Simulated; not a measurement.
**Question.** Ag (fcc (Cu type), space group No. 225) is relaxed with LDA in a plane-wave PAW code. What lattice parameters of the conventional cell result?

**Answer.** a = 4.002 Å.

Measured, for comparison: a (Å) 4.062 [static lattice; 0 K; as given in Daniel Mejia-Rodriguez, S. B. Trickey, Physical review. B. (2018), arXiv:1807.09216] against 4.002. The calculation is for a static lattice.

Space group Fm-3m (fcc (Cu type)). The cell keeps a stress of up to 0.2 GPa. The LDA relaxation kept the symmetry of its start. No spin polarisation was allowed.

Potentials: the later of the program's two PAW sets.
